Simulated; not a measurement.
According to PBEsol (plane waves, PAW), Co$_{2}$Si in the orthorhombic phase (Pnma; Co on 4c, Co on 4c, Si on 4c) relaxes to a = 4.807 Å, b = 3.672 Å, c = 6.970 Å. Against the elements it lies at -52 kJ/mol of atoms, with no fitted shifts.

Electronic character: metallic (no gap). The magnetic state found is ferromagnetic. The net moment is 0.14 μB per atom.

The bulk modulus is 249 GPa.

Measured, for comparison: ΔH_f (eV/atom) -0.39 [room temperature; 298 K; as given in Amanda Wang, Ryan Kingsbury, Matthew McDermott et al., Scientific Reports (2021), doi:10.1038/s41598-021-94550-5] against -0.54. The calculation is for a static lattice.

Symmetry was held in the PBEsol relaxation. Magnetic state: ferromagnetic, the only order run, not a proven ground state. The references are the lowest solids computed at this level, not always the standard phases.

Potentials: the earlier of the program's two PAW sets. The files were generated under PBE; for other functionals the program regenerates the frozen cores, and for LDA and PBEsol the local potential too.
